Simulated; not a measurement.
**Rhombohedral A7 As, equilibrium volume per atom**

Reference value: 21.23 Å³/atom (measured, copied from a table, unchecked, extrapolated to 0 K and zero-point effects removed; as tabulated in Lejaeghere et al. (2013), arXiv:1204.2733).

```tsv
level (code)	value (Å³/atom)	error (%)
PBE	22.79	+7.3
PBE-D4	20.88	-1.6
r²SCAN	28.45	+34
HSE06	31.53	+49
```

The best agreement in this table is that of PBE-D4 (-1.6 %). Farthest off: HSE06 (+49 %). Of these only PBE-D4 lands within 4 %. In r²SCAN and HSE06 the layers have moved apart (hexagonal c of 15.3 and 17.2 Å, against 10.9 Å in PBE) and a gap has opened (0.63 and 1.86 eV on the mesh), so these two volumes belong to a semiconducting state of weakly bound layers, not to semimetallic grey arsenic. Whether these levels also have a minimum with closer layers was not tested.

PBE, r²SCAN, HSE06: the cell comes from a level without a dispersion term, which matters for the spacing of layers, chains or molecules. Cutoffs and k meshes differ between the levels. The program's density-functional and Hartree–Fock values are scalar-relativistic unless marked +SOC, with PAW data made under PBE.

Differences are worked out from the printed values.

The program is a quantum-chemistry and plane-wave code.
